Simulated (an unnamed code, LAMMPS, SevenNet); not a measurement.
## Ladder of methods for the bulk modulus of A-type hexagonal La2O3

Reference value: 113 GPa (measured, 300 K, no zero-point or thermal correction; as tabulated in Santana et al. (2016), arXiv:1608.06321).

```tsv
level (code)	value (GPa)	cell (Å³/atom)	difference (%)
ionic model bush1994 (shell model, LAMMPS)	158	16.53	+40
ionic model grimes2000 (shell model, LAMMPS)	144	16.45	+27
ionic model ilett1993 (shell model, LAMMPS)	175	16.21	+55
SevenNet-l3i5	107	16.61	-5.3
LDA (unnamed code)	124	15.54	+9.7
PBE (unnamed code)	109	16.64	-3.5
PBEsol (unnamed code)	117	15.96	+3.5
PBEsol+SOC (unnamed code)	117	15.96	+3.5
r²SCAN (unnamed code)	116	16.43	+2.7
r²SCAN+SOC (unnamed code)	116	16.43	+2.7
```

Leaving aside ionic model bush1994 (such potentials are often fitted to it), ionic model grimes2000 (such potentials are often fitted to it), ionic model ilett1993 (such potentials are often fitted to it): The reference is not for a static lattice or low temperature, so close values are not ranked against it.

The measured value isn't corrected to a static lattice, so vibrations enter the comparison. A static lattice is as a rule stiffer than a warm one, by over a tenth in soft solids.  Each level is taken at its own relaxed cell. Cutoffs differ between the levels. The unnamed code's density-functional and Hartree–Fock values are scalar-relativistic unless marked +SOC, with PAW data made under PBE.

Empirical potentials (ionic model bush1994, ionic model grimes2000, ionic model ilett1993) are fitted to chosen data: where that held the value shown, agreement is built in, and what lay outside the fit can be far off. Machine-learned potentials (SevenNet-l3i5) are trained on DFT data: a solid inside that data is no test of them.

Differences are worked out from the printed values.

The unnamed code is a program for electronic structure.
